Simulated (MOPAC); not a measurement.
MOPAC input (PM7):

```
PM7 FORCE THERMO(298,298) PRECISE LET GEO-OK AUX(PRECISION=9) THREADS=1
H2

H    -0.00000000 1   -0.00000000 1   -0.37976327 1
H    -0.00000000 1   -0.00000000 1    0.37976328 1
```

Output:

```
 *******************************************************************************
 **                                                                           **
 **                              MOPAC v23.2.5                                **
 **                                                                           **
 *******************************************************************************
 ** MOPAC's Digital Object Identifier: https://doi.org/10.5281/zenodo.6511958 **
 **                                                                           **
 ** Please cite the open-source release paper for use of this MOPAC version:  **
 ** J. E. Moussa and J. J. P. Stewart (2026)                                  **
 ** MOPAC: An open-source semiempirical molecular orbital program             **
 ** J. Open Source Softw., 11(119), 8025, https://doi.org/10.21105/joss.08025 **
 *******************************************************************************

                              PM7 CALCULATION RESULTS

 *******************************************************************************
 *  PM7        - The PM7 Hamiltonian to be used
 *  GEO-OK     - OVERRIDE INTERATOMIC DISTANCE AND OTHER SAFETY CHECKS
 *  LET        - OVERRIDE SOME SAFETY CHECKS
 *  PRECISE    - TIGHTER CRITERIA TO BE USED
 *  FORCE      - FORCE CALCULATION SPECIFIED
 *  AUX        - OUTPUT AUXILIARY INFORMATION
 *  THERMO     - THERMODYNAMIC QUANTITIES TO BE CALCULATED
 *******************************************************************************
PM7 FORCE THERMO(298,298) PRECISE LET GEO-OK AUX(PRECISION=9) THREADS=1
 H2

   ATOM   CHEMICAL          X               Y               Z
  NUMBER   SYMBOL      (ANGSTROMS)     (ANGSTROMS)     (ANGSTROMS)

     1       H         -0.00000000  *  -0.00000000  *  -0.37976327  *
     2       H         -0.00000000  *  -0.00000000  *   0.37976328  *

          CARTESIAN COORDINATES

    NO.       ATOM           X           Y           Z

     1         H         -0.0000     -0.0000     -0.3798
     2         H         -0.0000     -0.0000      0.3798

 General Reference for PM7:
 "Optimization of Parameters for Semiempirical Methods VI: More Modifications to the
 NDDO Approximations and Re-optimization of Parameters", J. J. P. Stewart, J. Mol. Mod., 1:32, 19 (2013)
 https://link.springer.com/article/10.1007/s00894-012-1667-x

           Empirical Formula: H2  =     2 atoms

      MOLECULAR POINT GROUP   :   D*h

      RHF CALCULATION, NO. OF DOUBLY OCCUPIED LEVELS = 1

          HEAT OF FORMATION =     -32.010699 KCALS/MOLE

          CARTESIAN COORDINATE DERIVATIVES

   NUMBER  ATOM         X            Y            Z

     1       H     -0.004457     0.000000     0.000000
     2       H      0.004457     0.000000     0.000000

 DIPOLE           X         Y         Z       TOTAL
 POINT-CHG.     0.000     0.000    -0.000     0.000
 HYBRID         0.000     0.000     0.000     0.000
 SUM            0.000     0.000    -0.000     0.000

          GRADIENT NORM =   0.00630

          MOLECULAR WEIGHT =    2.02

          ROTATIONAL CONSTANTS IN CM(-1)

          A =    0.00000000   B =   57.98599682   C =   57.98599661

           PRINCIPAL MOMENTS OF INERTIA IN UNITS OF 10**(-40)*GRAM-CM**2

          A =        0.0000   B =        0.4828   C =        0.4828

          ORIENTATION OF MOLECULE IN FORCE CALCULATION

    NO.       ATOM         X         Y         Z

     1          H      -0.3798    0.0000    0.0000
     2          H       0.3798    0.0000   -0.0000

    FIRST DERIVATIVES WILL BE USED IN THE CALCULATION OF SECOND DERIVATIVES

    FOR POINT-GROUP D*h  THERE ARE 120 UNIQUE SYMMETRY FUNCTIONS.


(To convert to Hartree/Bohr^2, multiply by (10^(-21) x N x a0^2)/(4.184 x 627.51) =  0.0642)

           FORCE MATRIX IN MILLIDYNES/ANGSTROM

                  H  1       H  2
 ------------------------------
     H    1   9.236993
     H    2   9.236993   9.236993

          HEAT OF FORMATION =     -32.010699 KCALS/MOLE

          ZERO POINT ENERGY       7.974 KCAL/MOL

           NORMAL COORDINATE ANALYSIS (Total motion = 1 Angstrom)

   Root No.       1

                 1 Sig

                5577.6

           1    0.5000
           2   -0.0000
           3   -0.0000
           4   -0.5000
           5    0.0000
           6    0.0000

           MASS-WEIGHTED COORDINATE ANALYSIS (NORMAL COORDINATES)

   Root No.       1

                 1 Sig

                5577.6

           1    0.7071
           2   -0.0000
           3   -0.0000
           4   -0.7071
           5    0.0000
           6    0.0000

          DESCRIPTION OF VIBRATIONS

 VIBRATION          1    1Sig        ATOM PAIR     ENERGY CONTRIBUTION    RADIAL
 FREQUENCY          5577.59         H 1 -- H 2        +100.0% (100.0%)    100.0%
 TRANSITION DIPOLE   0.0000
 TRAVEL (Ang.)       0.1549
 REDUCED MASS        0.5039
 EFFECTIVE MASS      1.0079
 FORCE CONSTANT      9.2370

      SYMMETRY NUMBER FOR POINT-GROUP D*h =  2

          SYSTEM IS A GROUND STATE

 H2

          MOLECULE IS LINEAR

          THERE ARE  1 GENUINE VIBRATIONS IN THIS SYSTEM
          THIS THERMODYNAMICS CALCULATION IS LIMITED TO
          MOLECULES WHICH HAVE NO INTERNAL ROTATIONS

                    CALCULATED THERMODYNAMIC PROPERTIES
                                          *
   TEMP. (K)   PARTITION FUNCTION   H.O.F.    ENTHALPY  HEAT CAPACITY ENTROPY
                                   KCAL/MOL   CAL/MOLE    CAL/K/MOL  CAL/K/MOL

 298.00  VIB.     0.1000D+01                     0.0000     0.0000     0.0000
         ROT.     0.1786D+01                   592.1869     1.9872     3.1397
         INT.     0.1786D+01                   592.1869     1.9872     3.1397
         TRA.     0.2767D+25                  1480.4672     4.9680    28.0782
         TOT.                      -32.011    2072.6540     6.9552    31.2179

   *: NOTE: HEATS OF FORMATION ARE RELATIVE TO THE
            ELEMENTS IN THEIR STANDARD STATE AT 298K
              (=  Standard Enthalpy of Formation).

            Hvib:  Zero-point energy is not included.
                   frequencies of less than zero cm-1 are not included.
            Hrot = (3/2)RT
            Htra = (3/2)RT + pV = (5/2)RT

            Heat capacity is Cp, not Cv

          For more information, see: HTTP://OpenMOPAC.net/Manual/thermochemistry.html

           FORCE CONSTANT IN CARTESIAN COORDINATES (Millidynes/A)

    ATOM   CHEMICAL       X               Y               Z
   NUMBER   SYMBOL  FORCE CONSTANT  FORCE CONSTANT  FORCE CONSTANT

      1       H        9.236993        0.000079        0.000079
      2       H        9.236993        0.000079        0.000079

 **********************
 *                    *
 * JOB ENDED NORMALLY *
 *                    *
 **********************

 == MOPAC DONE ==
```
